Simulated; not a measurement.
**PH (singlet): one geometry, many settings**

What do other methods and options give for PH (singlet) at this geometry, and how long do they take?

The runs use an electronic-structure code, Gaussian basis; the settings change from run to run.

13 further runs of the same task are left out: 3 that didn't finish, 10 set aside as unsound or not needed. Runs told in other sessions of the task aren't counted.

### 1 The system

The geometry is a PBE0/def2-TZVPD stationary point (not a proven minimum) of the parent state, kept for this charge and spin.

2 atoms, charge 0, spin multiplicity 1.

Atoms are counted from 1 here; the program's logs count them from 0.

Bond lengths: P1–H2 1.443 Å.

### 2 CCSD(T) on UHF/def2-mTZVP

The input, in.yaml:

```yaml
crystal:
  periodic: [false, false, false]
  atoms:
    - {symbol: P, position_ang: [0.000000, 0.000000, 0.000000]}
    - {symbol: H, position_ang: [0.000000, 0.000000, 1.442600]}
basis:
  gaussian: {orbitals: def2-mTZVP, point_charges: [{charge: 0.50, position_ang: [2.813, -0.038, 0.349]}]}
magnetization: {spin_polarized: true, initial_magnetization: 0}
correlation: {method: ccsd_t, electrons: all}
accuracy: high
```

Command:

```
> dft run in.yaml --threads 1 --pin off --events-out ev --progress --plain --max-ram 2393MiB
```

The log of the run:

```text
Functional definition: HF
  name "HF"
  cite "Fock, Z. Phys. 61, 126 (1930) doi:10.1007/BF01340294"
  parent pbe
  exchange = exact_x
  correlation = 0
372 factors; integrals over basis functions are off by at most 4.0e-9 eV
mean field evaluation 1: about -9284.9738 eV, gradient 4.5e0 eV
mean field evaluation 2: about -9284.9741 eV, gradient 4.5e0 eV
mean field evaluation 4: about -9285.1822 eV, gradient 2.7e-1 eV
mean field evaluation 8: about -9285.1828 eV, gradient 2.3e-4 eV
mean field evaluation 16: about -9286.3026 eV, gradient 3.9e-1 eV
mean field evaluation 32: about -9285.1828 eV, gradient 1.8e-3 eV
mean field evaluation 64: about -9286.2987 eV, gradient 4.6e-1 eV
mean field evaluation 96: about -9286.3054 eV, gradient 1.5e-3 eV
mean field evaluation 128: about -9285.1285 eV, gradient 4.8e-1 eV
mean field evaluation 160: about -9282.7142 eV, gradient 1.7e-1 eV
mean field evaluation 192: about -9286.2832 eV, gradient 3.0e-3 eV
mean field -9286.30540435 eV, -341.2654291259 hartree, gradient 2.3e-8 eV, S^2 1.000231; 10 other end points of the search recorded, 0 dependent functions left out
determinant -9286.30540435 eV, -341.2654291259 hartree, with singles and doubles -9289.75049862 eV, -341.3920340051 hartree
determinant -9286.28317699 eV, -341.2646122854 hartree, with singles and doubles -9289.75006395 eV, -341.3920180314 hartree
determinant -9286.30540435 eV, -341.2654291259 hartree, with singles and doubles -9289.76779860 eV, -341.3926697676 hartree
determinant -9286.28317699 eV, -341.2646122854 hartree, with singles and doubles -9289.75502625 eV, -341.3922003926 hartree
determinant -9285.18278071 eV, -341.2241734682 hartree, with singles and doubles -9288.98525342 eV, -341.3639117629 hartree
determinant -9284.46392220 eV, -341.1977559053 hartree, with singles and doubles -9288.44587352 eV, -341.3440899173 hartree
reference -9286.30540435 eV, -341.2654291259 hartree; 8, 8 occupied and 17, 17 virtual orbitals, 372 factors
second order -2.74070072 eV of doubles, -0.00000000 eV of singles
cycle   1  -3.46239522 eV  change   -9.7e-7 eV  update   1.5e-6
cycle   2  -3.46239537 eV  change   -1.5e-7 eV  update   1.1e-6
cycle   3  -3.46239533 eV  change    4.1e-8 eV  update   5.4e-7
cycle   4  -3.46239540 eV  change   -7.4e-8 eV  update   3.5e-7
cycle   5  -3.46239563 eV  change   -2.3e-7 eV  update   1.6e-7
cycle   6  -3.46239568 eV  change   -4.6e-8 eV  update   1.0e-7
cycle   7  -3.46239568 eV  change   -4.9e-9 eV  update   8.0e-8
cycle   8  -3.46239571 eV  change   -2.7e-8 eV  update   7.1e-8
cycle   9  -3.46239573 eV  change   -1.8e-8 eV  update   9.2e-8
cycle  10  -3.46239566 eV  change    6.2e-8 eV  update   7.1e-8
cycle  11  -3.46239568 eV  change   -2.1e-8 eV  update   4.7e-8
cycle  12  -3.46239569 eV  change   -9.1e-9 eV  update   3.1e-8
cycle  13  -3.46239569 eV  change   -1.3e-9 eV  update   1.6e-8
cycle  14  -3.46239569 eV  change    3.0e-9 eV  update   7.1e-9
cycle  15  -3.46239569 eV  change   7.9e-10 eV  update   5.5e-9
cycle  16  -3.46239569 eV  change   8.1e-10 eV  update   5.4e-9
cycle  17  -3.46239569 eV  change   8.7e-10 eV  update   5.5e-9
cycle  18  -3.46239570 eV  change   -1.2e-8 eV  update   5.6e-9
cycle  19  -3.46239571 eV  change   -1.1e-8 eV  update   3.7e-9
cycle  20  -3.46239572 eV  change   -5.8e-9 eV  update   1.8e-9
cycle  21  -3.46239572 eV  change   -1.5e-9 eV  update  9.8e-10
cycle  22  -3.46239572 eV  change  -3.2e-10 eV  update  7.7e-10
perturbative correction -0.17852618 eV, -0.0065607161 hartree
WARN: the results are in doubt because among natural orbitals full CI differs from the method by +0.849 eV
Total energy: -9289.94632625 eV, -341.3992305379 hartree
In doubt: among natural orbitals full CI differs from the method by +0.849 eV
```

Run time: 4.3 s. Hardware: 1 thread of Arm Neoverse N1, shared host.

From the report: ⟨S²⟩ of the determinant 1.000 (pure singlet: 0.00); correlation -3.6409 eV; T1 0.009; largest double amplitude 0.29. The determinant of CCSD(T) (⟨S²⟩ 1.00) is far from a pure spin state, so its energy mixes those of several spin states; high orders of coupled cluster remove much of that, low ones don't. The program marks this result as in doubt; its last lines say why.

### 3 HF/x2c-TZVPPall

The input, in.yaml:

```yaml
crystal:
  periodic: [false, false, false]
  atoms:
    - {symbol: P, position_ang: [0.000000, 0.000000, 0.000000]}
    - {symbol: H, position_ang: [0.000000, 0.000000, 1.442600]}
basis:
  gaussian: {orbitals: x2c-TZVPPall}
magnetization: {spin_polarized: true, initial_magnetization: 0}
hamiltonian: {xc: hf}
output: {orbitals: {seedname: orbitals}}
```

The command is unchanged.

The log of the run:

```text
Functional definition: HF
  name "HF"
  cite "Fock, Z. Phys. 61, 126 (1930) doi:10.1007/BF01340294"
  parent pbe
  exchange = exact_x
  correlation = 0
401 factors; their error is unknown
mean field evaluation 1: about -9306.8664 eV, gradient 5.3e0 eV
mean field evaluation 2: about -9307.0831 eV, gradient 1.4e0 eV
mean field evaluation 4: about -9307.1033 eV, gradient 9.7e-2 eV
mean field evaluation 8: about -9307.2147 eV, gradient 2.7e-5 eV
mean field evaluation 16: about -9308.7956 eV, gradient 1.1e-4 eV
mean field evaluation 32: about -9307.2134 eV, gradient 3.8e-1 eV
mean field -9308.79569013 eV, -342.0919318838 hartree, gradient 1.3e-5 eV, S^2 1.037334; 2 other end points of the search recorded, 0 dependent functions left out
reference -9308.79569013 eV, -342.0919318838 hartree; 8, 8 occupied and 48, 48 virtual orbitals, 401 factors
Total energy: -9308.79569013 eV, -342.0919318838 hartree
Relativity: scalar
```

It took 0.7 s on 1 thread of Arm Neoverse N1, shared host.

From the report: ⟨S²⟩ of the determinant 1.037 (pure singlet: 0.00). The determinant of HF (⟨S²⟩ 1.04) is far from a pure spin state, so its energy mixes those of several spin states; that is harmless only where they are near-degenerate.

### 4 MP2 on RHF/6-31++G**

The input, in.yaml:

```yaml
crystal:
  periodic: [false, false, false]
  atoms:
    - {symbol: P, position_ang: [0.000000, 0.000000, 0.000000]}
    - {symbol: H, position_ang: [0.000000, 0.000000, 1.442600]}
basis:
  gaussian: {orbitals: "6-31++G**"}
magnetization: {spin_polarized: false}
correlation: {method: mp2, electrons: outside_noble_gas}
scf: {lower_state_search: off}
```

The command is unchanged.

The log of the run:

```text
Functional definition: HF
  name "HF"
  cite "Fock, Z. Phys. 61, 126 (1930) doi:10.1007/BF01340294"
  parent pbe
  exchange = exact_x
  correlation = 0
these checks for a lower state are left out or cut short: stability, starts, cluster_reference, orbital_swaps, neighbouring_geometries, increment
253 factors; integrals over basis functions are off by at most 7.1e-4 eV
mean field evaluation 1: about -9284.1426 eV, gradient 5.8e0 eV
mean field evaluation 2: about -9284.1437 eV, gradient 5.8e0 eV
mean field evaluation 4: about -9284.3482 eV, gradient 3.3e-1 eV
mean field evaluation 8: about -9284.3490 eV, gradient 9.6e-5 eV
mean field -9284.34899078 eV, -341.1935322535 hartree, gradient 7.5e-7 eV, S^2 0.000000; 0 other end points of the search recorded, 0 dependent functions left out
5 core orbitals not correlated: weight in the atoms' cores, before any rotation towards them, 1.000 or more for the frozen orbitals, at most 0.000 for the correlated occupied ones
reference -9284.34899078 eV, -341.1935322535 hartree; 3, 3 occupied and 21, 21 virtual orbitals, 253 factors
second order -2.39005895 eV of doubles, -0.00000000 eV of singles
Total energy: -9286.73904973 eV, -341.2813652997 hartree
Checks for a lower state left out: stability, starts, cluster_reference, orbital_swaps, neighbouring_geometries, increment
```

Wall time 0.15 s (1 thread of Arm Neoverse N1, shared host).

### 5 CCSD(T) on UHF/cc-pVTZ-DK

The input, in.yaml:

```yaml
crystal:
  periodic: [false, false, false]
  atoms:
    - {symbol: P, position_ang: [0.000000, 0.000000, 0.000000]}
    - {symbol: H, position_ang: [0.000000, 0.000000, 1.442600]}
basis:
  gaussian: {orbitals: cc-pVTZ-DK}
magnetization: {spin_polarized: true, initial_magnetization: 0}
correlation: {method: ccsd_t, electrons: outside_noble_gas}
scf: {lower_state_search: light}
```

Same command.

The log of the run:

```text
Functional definition: HF
  name "HF"
  cite "Fock, Z. Phys. 61, 126 (1930) doi:10.1007/BF01340294"
  parent pbe
  exchange = exact_x
  correlation = 0
268 factors; integrals over basis functions are off by at most 9.9e-4 eV
mean field evaluation 1: about -9307.1021 eV, gradient 4.9e0 eV
mean field evaluation 2: about -9307.1028 eV, gradient 4.9e0 eV
mean field evaluation 4: about -9307.3329 eV, gradient 3.1e-1 eV
mean field evaluation 8: about -9307.3338 eV, gradient 4.4e-4 eV
mean field evaluation 16: about -9308.9107 eV, gradient 4.4e-2 eV
mean field evaluation 32: about -9307.3338 eV, gradient 1.1e-4 eV
mean field evaluation 64: about -9308.9108 eV, gradient 3.6e-2 eV
mean field evaluation 96: about -9308.9108 eV, gradient 5.6e-4 eV
mean field evaluation 128: about -9307.3338 eV, gradient 5.7e-4 eV
mean field evaluation 160: about -9304.7437 eV, gradient 3.5e0 eV
mean field evaluation 192: about -9307.3338 eV, gradient 1.0e-3 eV
mean field -9308.91079481 eV, -342.0961619030 hartree, gradient 3.1e-6 eV, S^2 1.035905; 8 other end points of the search recorded, 0 dependent functions left out
determinant -9308.91079481 eV, -342.0961619030 hartree, with singles and doubles -9312.55016676 eV, -342.2299063552 hartree
determinant -9307.33375640 eV, -342.0382068103 hartree, with singles and doubles -9311.61552266 eV, -342.1955588182 hartree
5 core orbitals not correlated: weight in the atoms' cores, before any rotation towards them, 1.000 or more for the frozen orbitals, at most 0.000 for the correlated occupied ones
reference -9308.91079481 eV, -342.0961619030 hartree; 3, 3 occupied and 40, 40 virtual orbitals, 268 factors
second order -2.81136468 eV of doubles, -0.00000000 eV of singles
cycle   1  -3.58979086 eV  change   -2.4e-1 eV  update   1.5e-2
cycle   2  -3.59557831 eV  change   -5.8e-3 eV  update   3.5e-3
cycle   3  -3.59693397 eV  change   -1.4e-3 eV  update   9.4e-4
cycle   4  -3.59742248 eV  change   -4.9e-4 eV  update   3.4e-4
cycle   5  -3.59760714 eV  change   -1.8e-4 eV  update   2.1e-4
cycle   6  -3.59791820 eV  change   -3.1e-4 eV  update   1.7e-4
cycle   7  -3.59827163 eV  change   -3.5e-4 eV  update   1.1e-4
cycle   8  -3.59836380 eV  change   -9.2e-5 eV  update   3.6e-5
cycle   9  -3.59837347 eV  change   -9.7e-6 eV  update   9.5e-6
cycle  10  -3.59837698 eV  change   -3.5e-6 eV  update   2.8e-6
perturbative correction -0.18469311 eV, -0.0067873466 hartree
WARN: the results are in doubt because among natural orbitals full CI differs from the method by +0.568 eV
Total energy: -9312.69386490 eV, -342.2351871645 hartree
Relativity: scalar
In doubt: among natural orbitals full CI differs from the method by +0.568 eV
```

Run time: 2.6 s. Hardware: 1 thread of Arm Neoverse N1, shared host.

From the report: ⟨S²⟩ of the determinant 1.036 (pure singlet: 0.00); correlation -3.7831 eV; T1 0.015; largest double amplitude 0.20. The determinant of CCSD(T) (⟨S²⟩ 1.04) is far from a pure spin state, so its energy mixes those of several spin states; high orders of coupled cluster remove much of that, low ones don't. The program marks this result as in doubt; its last lines say why.

### 6 BCCD/pcseg-2

The input, in.yaml:

```yaml
crystal:
  periodic: [false, false, false]
  atoms:
    - {symbol: P, position_ang: [0.000000, 0.000000, 0.000000]}
    - {symbol: H, position_ang: [0.000000, 0.000000, 1.442600]}
basis:
  gaussian: {orbitals: pcseg-2}
magnetization: {spin_polarized: false}
hamiltonian: {xc: {name: r2SCAN}}
correlation: {method: bccd, electrons: outside_noble_gas}
scf: {lower_state_search: light}
```

The command is unchanged.

The log of the run:

```text
Functional definition: r2SCAN
  name "r2SCAN"
  cite "Furness, Kaplan, Ning, Perdew & Sun, J. Phys. Chem. Lett. 11, 8208 (2020) doi:10.1021/acs.jpclett.0c02405"
  cite "Furness, Kaplan, Ning, Perdew & Sun, J. Phys. Chem. Lett. 11, 9248 (2020) doi:10.1021/acs.jpclett.0c03077"
  parent r2scan
  parameter k0 = 0.174
  parameter k1 = 0.065
  parameter a1 = 4.9479
  exchange = r2scan_x(k0 = k0, k1 = k1, a1 = a1)
  correlation = r2scan_c
292 factors; integrals over basis functions are off by at most 9.5e-4 eV
mean field evaluation 1: about -9300.5513 eV, gradient 8.9e0 eV
mean field evaluation 2: about -9300.5429 eV, gradient 8.9e0 eV
mean field evaluation 4: about -9300.7904 eV, gradient 3.7e0 eV
mean field evaluation 8: about -9300.7903 eV, gradient 3.7e0 eV
mean field evaluation 16: about -9300.6879 eV, gradient 7.5e0 eV
mean field evaluation 32: about -9300.8184 eV, gradient 5.1e-6 eV
mean field -9300.81835165 eV, -341.7987701020 hartree, gradient 5.1e-6 eV, S^2 0.000000; 4 other end points of the search recorded, 0 dependent functions left out; unrestricted orbitals would lower it
unrestricted determinant -9286.49955834 eV, -341.2725641534 hartree, S^2 1.0250
5 core orbitals not correlated: weight in the atoms' cores, before any rotation towards them, 1.000 or more for the frozen orbitals, at most 0.000 for the correlated occupied ones
reference -9284.84562208 eV, -341.2117831172 hartree; 3, 3 occupied and 40, 40 virtual orbitals, 292 factors
second order -3.22094231 eV of doubles, -0.06714401 eV of singles
cycle   1  -3.74412906 eV  change   -4.6e-1 eV  update   6.2e-2
cycle   2  -3.94875202 eV  change   -2.0e-1 eV  update   3.2e-2
cycle   3  -3.99537427 eV  change   -4.7e-2 eV  update   2.2e-2
cycle   4  -4.02089123 eV  change   -2.6e-2 eV  update   1.7e-2
cycle   5  -4.05285914 eV  change   -3.2e-2 eV  update   1.1e-2
cycle   6  -4.06357172 eV  change   -1.1e-2 eV  update   3.4e-3
cycle   7  -4.06516181 eV  change   -1.6e-3 eV  update   1.0e-3
cycle   8  -4.06533797 eV  change   -1.8e-4 eV  update   3.6e-4
cycle   9  -4.06524699 eV  change    9.1e-5 eV  update   1.1e-4
cycle  10  -4.06527186 eV  change   -2.5e-5 eV  update   2.5e-5
cycle  11  -4.06526909 eV  change    2.8e-6 eV  update   6.5e-6
Total energy: -9288.91089117 eV, -341.3611790007 hartree
```

Run time: 3.3 s. Hardware: 1 thread of Arm Neoverse N1, shared host.

From the report: correlation -4.0653 eV; largest double amplitude 0.31.

### 7 CCSDT on RHF/def2-SVP

The input, in.yaml:

```yaml
crystal:
  periodic: [false, false, false]
  atoms:
    - {symbol: P, position_ang: [0.000000, 0.000000, 0.000000]}
    - {symbol: H, position_ang: [0.000000, 0.000000, 1.442600]}
basis:
  gaussian: {orbitals: def2-SVP}
magnetization: {spin_polarized: false}
correlation: {method: ccsdt, electrons: outside_noble_gas, diis_vectors: 2}
```

Launched as before.

The log of the run:

```text
Functional definition: HF
  name "HF"
  cite "Fock, Z. Phys. 61, 126 (1930) doi:10.1007/BF01340294"
  parent pbe
  exchange = exact_x
  correlation = 0
328 factors; integrals over basis functions are off by at most 1.0e-7 eV
mean field evaluation 1: about -9281.6102 eV, gradient 6.0e0 eV
mean field evaluation 2: about -9281.6105 eV, gradient 6.0e0 eV
mean field evaluation 4: about -9281.7806 eV, gradient 3.0e-1 eV
mean field evaluation 8: about -9281.7811 eV, gradient 2.3e-6 eV
mean field evaluation 16: about -9281.7812 eV, gradient 1.3e-1 eV
mean field evaluation 32: about -9281.7811 eV, gradient 3.2e-4 eV
mean field -9281.78106144 eV, -341.0991625907 hartree, gradient 4.8e-6 eV, S^2 0.000000; 2 other end points of the search recorded, 0 dependent functions left out; unrestricted orbitals would lower it
mean field evaluation 64: about -9281.7811 eV, gradient 3.6e-5 eV
unrestricted determinant -9283.33048394 eV, -341.1561028176 hartree, S^2 1.0211
5 core orbitals not correlated: weight in the atoms' cores, before any rotation towards them, 1.000 or more for the frozen orbitals, at most 0.000 for the correlated occupied ones
reference -9281.78106144 eV, -341.0991625907 hartree; 3, 3 occupied and 15, 15 virtual orbitals, 328 factors
second order -2.53049783 eV of doubles, -0.00000000 eV of singles
cycle   1  -3.02944254 eV  change   -5.0e-1 eV  update   6.6e-2
cycle   2  -3.32920275 eV  change   -3.0e-1 eV  update   3.7e-2
cycle   3  -3.36878146 eV  change   -4.0e-2 eV  update   2.5e-2
cycle   4  -3.40103875 eV  change   -3.2e-2 eV  update   2.3e-2
cycle   5  -3.45591628 eV  change   -5.5e-2 eV  update   2.2e-2
cycle   6  -3.63029275 eV  change   -1.7e-1 eV  update   1.9e-2
cycle   7  -3.68677367 eV  change   -5.6e-2 eV  update   9.6e-3
cycle   8  -3.71754076 eV  change   -3.1e-2 eV  update   5.0e-3
cycle   9  -3.72365735 eV  change   -6.1e-3 eV  update   2.3e-3
cycle  10  -3.72421443 eV  change   -5.6e-4 eV  update   1.4e-3
cycle  11  -3.72332480 eV  change    8.9e-4 eV  update   9.9e-4
cycle  12  -3.72305539 eV  change    2.7e-4 eV  update   6.7e-4
cycle  13  -3.72262050 eV  change    4.3e-4 eV  update   6.1e-4
cycle  14  -3.72162311 eV  change    1.0e-3 eV  update   5.7e-4
cycle  15  -3.71948993 eV  change    2.1e-3 eV  update   4.8e-4
cycle  16  -3.71792223 eV  change    1.6e-3 eV  update   3.3e-4
cycle  17  -3.71691415 eV  change    1.0e-3 eV  update   1.7e-4
cycle  18  -3.71669134 eV  change    2.2e-4 eV  update   7.2e-5
cycle  19  -3.71666296 eV  change    2.8e-5 eV  update   4.3e-5
cycle  20  -3.71668233 eV  change   -1.9e-5 eV  update   3.3e-5
cycle  21  -3.71669427 eV  change   -1.2e-5 eV  update   2.4e-5
cycle  22  -3.71671232 eV  change   -1.8e-5 eV  update   2.1e-5
cycle  23  -3.71674975 eV  change   -3.7e-5 eV  update   1.9e-5
cycle  24  -3.71681814 eV  change   -6.8e-5 eV  update   1.6e-5
cycle  25  -3.71686686 eV  change   -4.9e-5 eV  update   1.1e-5
cycle  26  -3.71691620 eV  change   -4.9e-5 eV  update   6.6e-6
cycle  27  -3.71691826 eV  change   -2.1e-6 eV  update   2.1e-6
cycle  28  -3.71691551 eV  change    2.8e-6 eV  update   1.5e-6
cycle  29  -3.71691289 eV  change    2.6e-6 eV  update   9.4e-7
cycle  30  -3.71691146 eV  change    1.4e-6 eV  update   3.8e-7
cycle  31  -3.71690908 eV  change    2.4e-6 eV  update   3.3e-7
cycle  32  -3.71690935 eV  change   -2.7e-7 eV  update   1.2e-7
WARN: these amplitudes may be one of several solutions (largest doubles amplitude 0.96, level shift 0.00 eV)
Total energy: -9285.49797079 eV, -341.2357564900 hartree
```

Wall time 0.7 s (1 thread of Arm Neoverse N1, shared host).

From the report: correlation -3.7169 eV; T1 0.010; largest double amplitude 0.96. The report flags that the cluster equations may have other roots.

### 8 CISD/def2-SVPD

The input, in.yaml:

```yaml
crystal:
  periodic: [false, false, false]
  atoms:
    - {symbol: P, position_ang: [0.000000, 0.000000, 0.000000]}
    - {symbol: H, position_ang: [0.000000, 0.000000, 1.442600]}
basis:
  gaussian: {orbitals: def2-SVPD}
correlation: {active_space: {ras: {orbitals: [3, 0, 24], electrons: 6, max_holes: 2, max_particles: 2}, fixed_orbitals: true}}
output: {forces: true}
```

Launched as before.

The log of the run:

```text
Functional definition: HF
  name "HF"
  cite "Fock, Z. Phys. 61, 126 (1930) doi:10.1007/BF01340294"
  parent pbe
  exchange = exact_x
  correlation = 0
296 factors; integrals over basis functions are off by at most 1.2e-3 eV
mean field evaluation 1: about -9281.6688 eV, gradient 6.0e0 eV
mean field evaluation 2: about -9281.6687 eV, gradient 6.0e0 eV
mean field evaluation 4: about -9281.8512 eV, gradient 3.7e-1 eV
mean field evaluation 8: about -9281.8522 eV, gradient 1.1e-4 eV
mean field evaluation 16: about -9281.8522 eV, gradient 1.2e-6 eV
mean field -9281.85224148 eV, -341.1017784091 hartree, gradient 1.3e-6 eV, S^2 0.000000; 2 other end points of the search recorded, 0 dependent functions left out
reference -9281.85224148 eV, -341.1017784091 hartree; 8, 8 occupied and 24, 24 virtual orbitals, 296 factors
state -9285.25628528 eV, -341.2268747114 hartree
the calculation of the forces begins
Total energy: -9285.25628528 eV, -341.2268747114 hartree
Atom 0 at     0.000000     0.000000     0.000000 Å, force    -0.000000    -0.000000     0.316675 eV/Å
Atom 1 at     0.000000     0.000000     1.442600 Å, force     0.000000     0.000000    -0.316675 eV/Å
Dipole moment:    -0.000000    -0.000000     0.075597 e Å
```

Wall time 1.3 s (1 thread of Arm Neoverse N1, shared host).

From the report: 1,951 determinants.

[end of part 1 of 2]
